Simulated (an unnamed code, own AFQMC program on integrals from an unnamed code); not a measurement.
**CH₂B (doublet): quantum Monte Carlo beside coupled cluster, cc-pVTZ**

Aim: compute CH₂B (doublet) with auxiliary-field quantum Monte Carlo on the same integrals as coupled cluster, and set the energies side by side.

Method: cc-pVTZ, frozen cores; program: unnamed code, Gaussian basis, and an in-house AFQMC program on its integrals; all values are calculated.

The runs, in order: PBE (unrestricted); r2SCAN (unrestricted); PBE0 (unrestricted); B3LYP (unrestricted); wB97M-V (unrestricted); CCSD(T) on UHF; B2PLYP (unrestricted); CCSDT(Q) on UHF; Phaseless AFQMC, CISD trial on UHF; Phaseless AFQMC, single-determinant trial on UHF; Free-projection AFQMC, CISD trial on UHF.

## Step 1: What is computed

The geometry is a PBE0/def2-TZVP stationary point (not a proven minimum).

4 atoms, charge 0, spin multiplicity 2.

Atoms are counted from 1 here; the program's logs count them from 0.

Bond lengths: B1–C2 1.382 Å, C2–H3 1.086 Å, C2–H4 1.086 Å. Angles: B1–C2–H3 121.6°, B1–C2–H4 121.6°, H3–C2–H4 116.9°.

Geometry (Å):

```
B     0.0000    0.0000    0.8265
C     0.0000    0.0000   -0.5553
H     0.0000   -0.9252   -1.1237
H     0.0000    0.9252   -1.1237
```

## Step 2: PBE (unrestricted)

File in.yaml:

```yaml
crystal:
  periodic: [false, false, false]
  atoms:
    - {symbol: B, position_ang: [0.000000, 0.000000, 0.826501]}
    - {symbol: C, position_ang: [0.000000, 0.000000, -0.555344]}
    - {symbol: H, position_ang: [0.000000, -0.925158, -1.123694]}
    - {symbol: H, position_ang: [0.000000, 0.925158, -1.123694]}
basis:
  gaussian: {orbitals: cc-pVTZ}
magnetization: {spin_polarized: true, initial_magnetization: 1}
hamiltonian: {xc: {name: PBE}}
output: {orbitals: {seedname: orbitals}}
```

Run with:

```sh
> dft run in.yaml --threads 1 --pin off --events-out ev --progress --plain --max-ram 5632MiB --backend cpu
```

Standard output:

```text
Functional definition: PBE
  name "PBE"
  cite "Perdew, Burke & Ernzerhof, Phys. Rev. Lett. 77, 3865 (1996) doi:10.1103/PhysRevLett.77.3865"
  parent pbe
  parameter kappa = 0.804
  parameter beta = 0.06672455060314922
  exchange = pbe_x(kappa = kappa, mu = beta*pi^2/3)
  correlation = pbe_c(beta = beta)
496 factors; their error is unknown
mean field evaluation 1: about -1728.4369 eV, gradient 4.8e1 eV
mean field evaluation 2: about -1685.1894 eV, gradient 8.4e1 eV
mean field evaluation 4: about -1738.7096 eV, gradient 1.0e1 eV
mean field evaluation 8: about -1739.3799 eV, gradient 1.2e-1 eV
mean field evaluation 16: about -1739.3800 eV, gradient 1.2e-5 eV
mean field evaluation 32: about -1739.3528 eV, gradient 1.4e0 eV
mean field -1739.37999153 eV, -63.9210356946 hartree, gradient 1.2e-5 eV, S^2 0.761417; 4 other end points of the search recorded, 0 dependent functions left out
reference -1739.38002092 eV, -63.9210367745 hartree; 7, 6 occupied and 81, 82 virtual orbitals, 496 factors
Total energy: -1739.38002092 eV, -63.9210367745 hartree
```

Run time: 2.4 s. Hardware: 1 thread of AMD EPYC 7R13 (Zen 3), shared host; peak memory 0.73 GiB.

From the report: ⟨S²⟩ of the determinant 0.761 (pure doublet: 0.75).

## Step 3: r2SCAN (unrestricted)

in.yaml, as its differences from that of step 2:

```diff
@@ -10,3 +10,2 @@
 magnetization: {spin_polarized: true, initial_magnetization: 1}
-hamiltonian: {xc: {name: PBE}}
-output: {orbitals: {seedname: orbitals}}
+hamiltonian: {xc: {name: r2SCAN}}
```

Same command.

Standard output:

```text
Functional definition: r2SCAN
  name "r2SCAN"
  cite "Furness, Kaplan, Ning, Perdew & Sun, J. Phys. Chem. Lett. 11, 8208 (2020) doi:10.1021/acs.jpclett.0c02405"
  cite "Furness, Kaplan, Ning, Perdew & Sun, J. Phys. Chem. Lett. 11, 9248 (2020) doi:10.1021/acs.jpclett.0c03077"
  parent r2scan
  parameter k0 = 0.174
  parameter k1 = 0.065
  parameter a1 = 4.9479
  exchange = r2scan_x(k0 = k0, k1 = k1, a1 = a1)
  correlation = r2scan_c
496 factors; their error is unknown
mean field evaluation 1: about -1731.8259 eV, gradient 4.4e1 eV
mean field evaluation 2: about -1704.5240 eV, gradient 7.2e1 eV
mean field evaluation 4: about -1740.7295 eV, gradient 6.3e0 eV
mean field evaluation 8: about -1740.9919 eV, gradient 7.4e-2 eV
mean field evaluation 16: about -1740.9830 eV, gradient 2.6e-4 eV
mean field -1740.98295035 eV, -63.9799433449 hartree, gradient 3.3e-5 eV, S^2 0.775904; 1 other end points of the search recorded, 0 dependent functions left out
reference -1740.98296075 eV, -63.9799437268 hartree; 7, 6 occupied and 81, 82 virtual orbitals, 496 factors
Total energy: -1740.98296075 eV, -63.9799437268 hartree
```

It took 1.9 s on 1 thread of AMD EPYC 7R13 (Zen 3), shared host; peak memory 0.73 GiB.

From the report: ⟨S²⟩ of the determinant 0.776 (pure doublet: 0.75).

## Step 4: PBE0 (unrestricted)

in.yaml, as its differences from that of step 3:

```diff
@@ -10,2 +10,3 @@
 magnetization: {spin_polarized: true, initial_magnetization: 1}
-hamiltonian: {xc: {name: r2SCAN}}
+hamiltonian: {xc: {name: PBE0}}
+output: {orbitals: {seedname: orbitals}}
```

The command is unchanged.

Standard output:

```text
Functional definition: PBE0
  name "PBE0"
  cite "Adamo & Barone, J. Chem. Phys. 110, 6158 (1999) doi:10.1063/1.478522"
  cite "Perdew, Burke & Ernzerhof, Phys. Rev. Lett. 77, 3865 (1996) doi:10.1103/PhysRevLett.77.3865"
  parent pbe
  parameter a = 0.25
  parameter kappa = 0.804
  parameter beta = 0.06672455060314922
  exchange = (1 - a)*pbe_x(kappa = kappa, mu = beta*pi^2/3) + a*exact_x
  correlation = pbe_c(beta = beta)
505 factors; their error is unknown
mean field evaluation 1: about -1732.3212 eV, gradient 3.9e1 eV
mean field evaluation 2: about -1720.0265 eV, gradient 5.5e1 eV
mean field evaluation 4: about -1739.5979 eV, gradient 2.9e0 eV
mean field evaluation 8: about -1739.6546 eV, gradient 7.1e-2 eV
mean field evaluation 16: about -1739.6533 eV, gradient 3.8e-5 eV
mean field -1739.65326423 eV, -63.9310782813 hartree, gradient 3.8e-5 eV, S^2 0.767014; 1 other end points of the search recorded, 0 dependent functions left out
reference -1739.65328635 eV, -63.9310790941 hartree; 7, 6 occupied and 81, 82 virtual orbitals, 505 factors
Total energy: -1739.65328635 eV, -63.9310790941 hartree
```

Wall time 1.1 s (1 thread of AMD EPYC 7R13 (Zen 3), shared host); peak memory 0.73 GiB.

From the report: ⟨S²⟩ of the determinant 0.767 (pure doublet: 0.75).

## Step 5: B3LYP (unrestricted)

in.yaml, as its differences from that of step 4:

```diff
@@ -10,3 +10,2 @@
 magnetization: {spin_polarized: true, initial_magnetization: 1}
-hamiltonian: {xc: {name: PBE0}}
-output: {orbitals: {seedname: orbitals}}
+hamiltonian: {xc: {name: B3LYP}}
```

The command is unchanged.

Standard output:

```text
Functional definition: B3LYP
  name "B3LYP"
  cite "Stephens, Devlin, Chabalowski & Frisch, J. Phys. Chem. 98, 11623 (1994) doi:10.1021/j100096a001"
  cite "Becke, Phys. Rev. A 38, 3098 (1988) doi:10.1103/PhysRevA.38.3098"
  cite "Lee, Yang & Parr, Phys. Rev. B 37, 785 (1988) doi:10.1103/PhysRevB.37.785"
  cite "Vosko, Wilk & Nusair, Can. J. Phys. 58, 1200 (1980) doi:10.1139/p80-159"
  parameter a0 = 0.2
  parameter ax = 0.72
  parameter ac = 0.81
  exchange = (1 - a0 - ax)*slater_x + ax*b88_x + a0*exact_x
  correlation = (1 - ac)*vwn_rpa_c + ac*lyp_c
496 factors; their error is unknown
mean field evaluation 1: about -1733.6265 eV, gradient 4.3e1 eV
mean field evaluation 2: about -1714.6902 eV, gradient 6.4e1 eV
mean field evaluation 4: about -1742.1756 eV, gradient 4.2e0 eV
mean field evaluation 8: about -1742.2908 eV, gradient 4.7e-2 eV
mean field evaluation 16: about -1742.2875 eV, gradient 5.4e-5 eV
mean field -1742.28753916 eV, -64.0278860991 hartree, gradient 3.2e-6 eV, S^2 0.759461; 1 other end points of the search recorded, 0 dependent functions left out
reference -1742.28772120 eV, -64.0278927891 hartree; 7, 6 occupied and 81, 82 virtual orbitals, 496 factors
Total energy: -1742.28772120 eV, -64.0278927891 hartree
```

Wall time 1.3 s (1 thread of AMD EPYC 7R13 (Zen 3), shared host); peak memory 0.73 GiB.

From the report: ⟨S²⟩ of the determinant 0.759 (pure doublet: 0.75).

## Step 6: wB97M-V (unrestricted)

in.yaml, as its differences from that of step 5:

```diff
@@ -10,2 +10,3 @@
 magnetization: {spin_polarized: true, initial_magnetization: 1}
-hamiltonian: {xc: {name: B3LYP}}
+hamiltonian: {xc: {name: wB97M-V}}
+output: {orbitals: {seedname: orbitals}}
```

Launched as before.

Standard output:

```text
Functional definition: wB97M-V
  name "wB97M-V"
  cite "Mardirossian & Head-Gordon, J. Chem. Phys. 144, 214110 (2016) doi:10.1063/1.4952647"
  cite "Becke, J. Chem. Phys. 107, 8554 (1997) doi:10.1063/1.475007"
  cite "Vydrov & Van Voorhis, J. Chem. Phys. 133, 244103 (2010) doi:10.1063/1.3521275"
  # Of w^i u^j: cxij and so on, Table III.
  parameter omega = 0.3/bohr
  parameter cx = 0.15
  parameter cx01 = 1.007
  parameter cx10 = 0.259
  parameter css00 = 0.443
  parameter css04 = -1.437
  parameter css10 = -4.535
  parameter css20 = -3.390
  parameter css43 = 4.278
  parameter cos00 = 1.000
  parameter cos10 = 1.358
  parameter cos20 = 2.924
  parameter cos21 = -8.812
  parameter cos60 = -1.390
  parameter cos61 = 9.142
  parameter b = 6.0
  parameter c = 0.01
  gx(w, u) = 1 - cx + cx01*u + cx10*w
  gss(w, u) = css00 + css04*u^4 + css10*w + css20*w^2 + css43*w^4*u^3
  gos(w, u) = cos00 + cos10*w + (cos20 + cos21*u)*w^2 + (cos60 + cos61*u)*w^6
  exchange = spin_sum(e_x_unif_sr(omega)*gx(b97_w, b97_u_x)) + cx*exact_x_sr(omega) + exact_x_lr(omega)
  correlation = spin_sum(e_c_pw_mod_same_spin*gss(b97_w, b97_u_same))
      + integral(e_c_pw_mod_opposite_spin*gos(b97_w_opposite, b97_u_opposite)) + vv10(b, c)
496 factors; their error is unknown
120 factors; integrals over basis functions are off by at most 1.9e-5 eV
mean field evaluation 1: about -1736.2601 eV, gradient 3.1e1 eV
mean field evaluation 2: about -1736.4028 eV, gradient 3.0e1 eV
mean field evaluation 4: about -1741.0042 eV, gradient 1.0e0 eV
mean field evaluation 8: about -1741.0335 eV, gradient 7.2e-2 eV
mean field evaluation 16: about -1741.0288 eV, gradient 7.2e-5 eV
mean field -1741.02883432 eV, -63.9816295495 hartree, gradient 2.0e-5 eV, S^2 0.760852; 1 other end points of the search recorded, 0 dependent functions left out
reference -1741.02886752 eV, -63.9816307695 hartree; 7, 6 occupied and 81, 82 virtual orbitals, 496 factors
Total energy: -1741.02886752 eV, -63.9816307695 hartree
```

Run time: 3.1 s. Hardware: 1 thread of AMD EPYC 7R13 (Zen 3), shared host; peak memory 0.73 GiB.

From the report: ⟨S²⟩ of the determinant 0.761 (pure doublet: 0.75).

## Step 7: CCSD(T) on UHF

in.yaml, as its differences from that of step 6:

```diff
@@ -10,3 +10,2 @@
 magnetization: {spin_polarized: true, initial_magnetization: 1}
-hamiltonian: {xc: {name: wB97M-V}}
-output: {orbitals: {seedname: orbitals}}
+correlation: {method: ccsd_t, electrons: outside_noble_gas, hamiltonian_folder: ham}
```

Run with:

```sh
> dft run in.yaml --threads 1 --pin off --events-out ev --progress --plain --max-ram 16896MiB --backend cuda --devices 0, --max-vram 18GiB
```

Standard output:

```text
Functional definition: HF
  name "HF"
  cite "Fock, Z. Phys. 61, 126 (1930) doi:10.1007/BF01340294"
  parent pbe
  exchange = exact_x
  correlation = 0
502 factors; integrals over basis functions are off by at most 1.2e-3 eV
mean field evaluation 1: about -1727.5022 eV, gradient 2.1e1 eV
mean field evaluation 2: about -1727.5031 eV, gradient 2.1e1 eV
mean field evaluation 4: about -1730.3970 eV, gradient 2.8e0 eV
mean field evaluation 8: about -1730.6511 eV, gradient 5.3e-1 eV
mean field evaluation 16: about -1730.6974 eV, gradient 2.5e-6 eV
mean field evaluation 32: about -1729.9140 eV, gradient 2.4e-6 eV
mean field evaluation 64: about -1729.9140 eV, gradient 2.0e-2 eV
mean field evaluation 96: about -1729.0818 eV, gradient 7.7e-2 eV
mean field evaluation 128: about -1727.9625 eV, gradient 1.4e-4 eV
mean field evaluation 160: about -1727.9625 eV, gradient 6.2e-3 eV
mean field evaluation 192: about -1730.4013 eV, gradient 2.1e0 eV
mean field evaluation 224: about -1724.7356 eV, gradient 1.3e-3 eV
mean field evaluation 256: about -1727.8019 eV, gradient 2.2e-2 eV
mean field evaluation 288: about -1730.6772 eV, gradient 4.2e-1 eV
mean field evaluation 320: about -1729.9135 eV, gradient 1.6e-1 eV
mean field evaluation 352: about -1727.8019 eV, gradient 8.5e-3 eV
mean field evaluation 384: about -1729.9140 eV, gradient 8.9e-4 eV
mean field -1730.69735910 eV, -63.6019548382 hartree, gradient 2.5e-6 eV, S^2 0.918544; 10 other end points of the search recorded, 0 dependent functions left out
determinant -1730.69735910 eV, -63.6019548382 hartree, with singles and doubles -1737.46627046 eV, -63.8507077423 hartree
determinant -1730.01297567 eV, -63.5768042108 hartree, with singles and doubles -1736.53983248 eV, -63.8166617745 hartree
determinant -1729.91401655 eV, -63.5731675302 hartree, with singles and doubles -1736.59543128 eV, -63.8187049929 hartree
determinant -1729.08195282 eV, -63.5425897521 hartree, with singles and doubles -1734.84271251 eV, -63.7542937663 hartree
determinant -1727.96252973 eV, -63.5014517126 hartree, with singles and doubles -1734.57808372 eV, -63.7445688376 hartree
determinant -1727.80194682 eV, -63.4955503995 hartree, with singles and doubles -1734.54685309 eV, -63.7434211331 hartree
2 core orbitals not correlated: weight in the atoms' cores, before any rotation towards them, 1.000 or more for the frozen orbitals, at most 0.000 for the correlated occupied ones
reference -1730.69735910 eV, -63.6019548382 hartree; 5, 4 occupied and 81, 82 virtual orbitals, 502 factors
second order -5.95199724 eV of doubles, -0.00000000 eV of singles
cycle   1  -6.66936948 eV  change   -5.0e-1 eV  update   2.2e-2
cycle   2  -6.69092180 eV  change   -2.2e-2 eV  update   6.4e-3
cycle   3  -6.69351343 eV  change   -2.6e-3 eV  update   3.2e-3
cycle   4  -6.69834675 eV  change   -4.8e-3 eV  update   1.7e-3
cycle   5  -6.70066917 eV  change   -2.3e-3 eV  update   8.1e-4
cycle   6  -6.70160785 eV  change   -9.4e-4 eV  update   2.9e-4
cycle   7  -6.70183547 eV  change   -2.3e-4 eV  update   1.3e-4
cycle   8  -6.70193760 eV  change   -1.0e-4 eV  update   7.0e-5
cycle   9  -6.70193984 eV  change   -2.2e-6 eV  update   3.2e-5
cycle  10  -6.70193390 eV  change    5.9e-6 eV  update   1.3e-5
cycle  11  -6.70193437 eV  change   -4.7e-7 eV  update   4.4e-6
perturbative correction -0.31091436 eV, -0.0114258918 hartree
Total energy: -1737.71020783 eV, -63.8596722754 hartree
```

Run time: 12 s. Hardware: 1 × NVIDIA H100 80GB HBM3 with 1 thread of AMD EPYC 7R13 (Zen 3), shared host; peak host memory 0.79 GiB.

From the report: ⟨S²⟩ of the determinant 0.919 (pure doublet: 0.75); correlation -7.0128 eV; T1 0.046; largest double amplitude 0.09.

This run also writes the integrals to the folder ham.

## Step 8: B2PLYP (unrestricted)

in.yaml, as its differences from that of step 7:

```diff
@@ -10,2 +10,3 @@
 magnetization: {spin_polarized: true, initial_magnetization: 1}
-correlation: {method: ccsd_t, electrons: outside_noble_gas, hamiltonian_folder: ham}
+hamiltonian: {xc: {name: B2PLYP}}
+correlation: {electrons: outside_noble_gas}
```

Run with:

```sh
> dft run in.yaml --threads 1 --pin off --events-out ev --progress --plain --max-ram 5632MiB --backend cpu
```

Standard output:

```text
Functional definition: B2PLYP
  name "B2PLYP"
  cite "Grimme, J. Chem. Phys. 124, 034108 (2006) doi:10.1063/1.2148954"
  cite "Becke, Phys. Rev. A 38, 3098 (1988) doi:10.1103/PhysRevA.38.3098"
  cite "Lee, Yang & Parr, Phys. Rev. B 37, 785 (1988) doi:10.1103/PhysRevB.37.785"
  parameter a = 0.53
  parameter c = 0.27
  exchange = (1 - a)*b88_x + a*exact_x
  correlation = (1 - c)*lyp_c + c*(mp2_os + mp2_ss)
502 factors; integrals over basis functions are off by at most 1.2e-3 eV
mean field evaluation 1: about -1733.0643 eV, gradient 3.2e1 eV
mean field evaluation 2: about -1733.0643 eV, gradient 3.2e1 eV
mean field evaluation 4: about -1738.1265 eV, gradient 3.2e0 eV
mean field evaluation 8: about -1738.2362 eV, gradient 2.3e-1 eV
mean field evaluation 16: about -1738.2406 eV, gradient 3.9e-4 eV
mean field evaluation 32: about -1737.3504 eV, gradient 3.8e-2 eV
mean field -1738.24055357 eV, -63.8791621220 hartree, gradient 1.6e-6 eV, S^2 0.774640; 3 other end points of the search recorded, 0 dependent functions left out
2 core orbitals not correlated: weight in the atoms' cores, before any rotation towards them, 1.000 or more for the frozen orbitals, at most 0.000 for the correlated occupied ones
reference -1738.24066841 eV, -63.8791663421 hartree; 5, 4 occupied and 81, 82 virtual orbitals, 502 factors
second order -7.68457823 eV of doubles, -0.00000000 eV of singles
Total energy: -1740.31550453 eV, -63.9554151632 hartree
```

Run time: 2.4 s. Hardware: 1 thread of AMD EPYC 7R13 (Zen 3), shared host; peak memory 0.73 GiB.

From the report: ⟨S²⟩ of the determinant 0.775 (pure doublet: 0.75).

## Step 9: CCSDT(Q) on UHF

in.yaml, as its differences from that of step 8:

```diff
@@ -10,3 +10,2 @@
 magnetization: {spin_polarized: true, initial_magnetization: 1}
-hamiltonian: {xc: {name: B2PLYP}}
-correlation: {electrons: outside_noble_gas}
+correlation: {method: ccsdt_q, electrons: outside_noble_gas}
```

Run with:

```sh
> dft run in.yaml --threads 1 --pin off --events-out ev --progress --plain --max-ram 16896MiB --backend cuda --devices 0, --max-vram 18GiB
```

Standard output:

```text
Functional definition: HF
  name "HF"
  cite "Fock, Z. Phys. 61, 126 (1930) doi:10.1007/BF01340294"
  parent pbe
  exchange = exact_x
  correlation = 0
1099 factors; integrals over basis functions are off by at most 1.8e-7 eV
mean field evaluation 1: about -1727.5014 eV, gradient 2.1e1 eV
mean field evaluation 2: about -1727.5030 eV, gradient 2.1e1 eV
mean field evaluation 4: about -1730.3970 eV, gradient 2.8e0 eV
mean field evaluation 8: about -1730.6510 eV, gradient 5.3e-1 eV
mean field evaluation 16: about -1730.6974 eV, gradient 3.5e-6 eV
mean field evaluation 32: about -1729.9140 eV, gradient 2.6e-6 eV
mean field evaluation 64: about -1729.9140 eV, gradient 2.1e-2 eV
mean field evaluation 96: about -1729.0818 eV, gradient 7.8e-2 eV
mean field evaluation 128: about -1727.9625 eV, gradient 1.4e-4 eV
mean field evaluation 160: about -1727.9625 eV, gradient 6.1e-3 eV
mean field evaluation 192: about -1730.4017 eV, gradient 2.1e0 eV
mean field evaluation 224: about -1724.7356 eV, gradient 2.0e-4 eV
mean field evaluation 256: about -1727.8019 eV, gradient 2.2e-2 eV
mean field evaluation 288: about -1730.6774 eV, gradient 4.2e-1 eV
mean field evaluation 320: about -1729.9135 eV, gradient 1.6e-1 eV
mean field evaluation 352: about -1727.8020 eV, gradient 8.7e-3 eV
mean field evaluation 384: about -1729.9140 eV, gradient 8.9e-4 eV
mean field -1730.69736907 eV, -63.6019552043 hartree, gradient 3.5e-6 eV, S^2 0.918544; 10 other end points of the search recorded, 0 dependent functions left out
determinant -1730.69736907 eV, -63.6019552043 hartree, with singles and doubles -1737.46629846 eV, -63.8507087715 hartree
determinant -1730.01298274 eV, -63.5768044709 hartree, with singles and doubles -1736.53985945 eV, -63.8166627659 hartree
determinant -1729.91402304 eV, -63.5731677689 hartree, with singles and doubles -1736.59545985 eV, -63.8187060429 hartree
determinant -1729.08196137 eV, -63.5425900666 hartree, with singles and doubles -1734.84273144 eV, -63.7542944616 hartree
determinant -1727.96253754 eV, -63.5014519997 hartree, with singles and doubles -1734.57810661 eV, -63.7445696788 hartree
determinant -1727.80195626 eV, -63.4955507464 hartree, with singles and doubles -1734.54688199 eV, -63.7434221949 hartree
2 core orbitals not correlated: weight in the atoms' cores, before any rotation towards them, 1.000 or more for the frozen orbitals, at most 0.000 for the correlated occupied ones
reference -1730.69736907 eV, -63.6019552043 hartree; 5, 4 occupied and 81, 82 virtual orbitals, 1099 factors
second order -5.95201721 eV of doubles, -0.00000000 eV of singles
cycle   1  -6.31056212 eV  change   -3.6e-1 eV  update   8.8e-2
cycle   2  -6.75131484 eV  change   -4.4e-1 eV  update   4.8e-2
cycle   3  -7.06808396 eV  change   -3.2e-1 eV  update   3.6e-2
cycle   4  -7.01109015 eV  change    5.7e-2 eV  update   1.9e-2
cycle   5  -7.01977758 eV  change   -8.7e-3 eV  update   1.1e-2
cycle   6  -7.04819353 eV  change   -2.8e-2 eV  update   4.6e-3
cycle   7  -7.04198909 eV  change    6.2e-3 eV  update   2.8e-3
cycle   8  -7.04046818 eV  change    1.5e-3 eV  update   1.7e-3
cycle   9  -7.04406788 eV  change   -3.6e-3 eV  update   9.4e-4
cycle  10  -7.04312262 eV  change    9.5e-4 eV  update   4.5e-4
cycle  11  -7.04387679 eV  change   -7.5e-4 eV  update   2.0e-4
cycle  12  -7.04418151 eV  change   -3.0e-4 eV  update   7.3e-5
cycle  13  -7.04419802 eV  change   -1.7e-5 eV  update   3.3e-5
cycle  14  -7.04422141 eV  change   -2.3e-5 eV  update   1.4e-5
cycle  15  -7.04422083 eV  change    5.8e-7 eV  update   6.9e-6
cycle  16  -7.04421579 eV  change    5.0e-6 eV  update   3.3e-6
cycle  17  -7.04421704 eV  change   -1.2e-6 eV  update   1.6e-6
cycle  18  -7.04421627 eV  change    7.6e-7 eV  update   7.2e-7
cycle  19  -7.04421547 eV  change    8.0e-7 eV  update   3.4e-7
perturbative correction -0.01859527 eV, -0.0006833635 hartree
Total energy: -1737.76017980 eV, -63.8615087116 hartree
```

It took 24 s on 1 × NVIDIA H100 80GB HBM3 with 1 thread of AMD EPYC 7R13 (Zen 3), shared host; peak host memory 0.93 GiB.

From the report: ⟨S²⟩ of the determinant 0.919 (pure doublet: 0.75); correlation -7.0628 eV; T1 0.050; largest double amplitude 0.10.

(Continued in part 2 of 2.)
